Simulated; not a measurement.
With DFT-PBE with PAW potentials, KCl in the rock salt structure (Fm-3m) relaxes to a = 6.382 Å. K has 6 nearest neighbours from 3.19 Å (octahedral); Cl has 6 nearest neighbours from 3.19 Å (octahedral). Its formation energy from the elements is -1.97 eV/atom, with no fitted shifts.

The Kohn–Sham gap is 5.05 eV (direct). The valence maximum lies at Γ and the conduction minimum at Γ. HSE06 on the same cell gives 6.35 eV. Electrons at the band edge weigh 0.45 mₑ (isotropic).

The bulk modulus is 16.3 GPa. The relaxed-ion elastic constants in GPa are C11 = 36.1, C12 = 6.3, C44 = 6.6. The elastic constants imply a Debye temperature near 228 K. Perturbation theory gives ε∞ = 2.28. Letting the ions move raises it to ε0 = 5.59. Born charges are K +1.13, Cl -1.13 e. The phonon dispersion is stable (no imaginary branch). Without the LO–TO term the highest mode at Γ lies at 125 cm⁻¹. Bader charges are K +0.85, Cl -0.85 e.

Measured, for comparison: gap (eV) 8.50 [temperature not stated; as given in David Koller, Peter Blaha, Fabien Tran, Journal of Physics Condensed Matter (2013), arXiv:1304.4470] against 5.05; HSE06 6.35; a (Å) 6.248 [0 K or low temperature; as given in Klaus Doll, Hermann Stoll, Physical review. B, Condensed matter (1997), arXiv:cond-mat/9707218] against 6.382; B₀ (GPa) 19.7 [0 K or low temperature; 4 K; as given in Klaus Doll, Hermann Stoll, Physical review. B, Condensed matter (1997), arXiv:cond-mat/9707218] against 16.3. The calculation is for a static lattice.

The PBE relaxation kept the symmetry of its start. The references are the lowest solids computed at this level, not always the standard phases (solids in place of the gases).

Potentials: the later of the program's two PAW sets.
